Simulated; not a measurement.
We consider tetradymite Sb2Te3, described by r²SCAN-D4 (plane waves, PAW).

Settings: plane-wave cutoff 560 eV, 10×10×10 k mesh, Fermi–Dirac smearing 0.01 eV, scalar-relativistic PAW data made under PBE.

Shape and atoms are relaxed at each volume.

The direct gap at Γ against volume; x = 100 ln(V/33.054 Å³). One gap is withheld.

```
V (Å³/atom)      x  gap (eV)
-----------  -----  --------
31.732       -4.08     0.177
32.393       -2.02     0.255
33.054        0.00     0.333
33.715        1.98     0.422
34.376        3.92         ?
```

### Question
Fit a straight line to the rows shown, give the volume deformation potential and predict the withheld gap.

### Answer
Means of the 4 rows: x̄ = -1.030, ȳ = 0.2968 eV. Σ(x − x̄)(y − ȳ) = 0.8209 and Σ(x − x̄)² = 20.404, so the slope is 0.0402 eV per unit of x, and dE_g/d ln V = 4.0 eV. At x = 3.92: 0.2968 + (0.0402) × (3.92 − (-1.030)) = 0.496 eV. The run gives 0.514 eV, 0.018 eV above the line, as the curve bends the same way over all rows.

Measured, for comparison: band gap 0.3 eV (temperature not stated, no zero-point or thermal correction, compiled measured gap; kind and temperature not stated, our sources range from 0.17 to 0.30; as tabulated in Kothakonda et al. (2022), arXiv:2208.02841).

Spin–orbit coupling is not included; with these elements it can move the gap by several tenths of an eV or more.

Note: the bulk modulus comes from volumes at which shape and atoms were relaxed.

The program is an electronic-structure code.
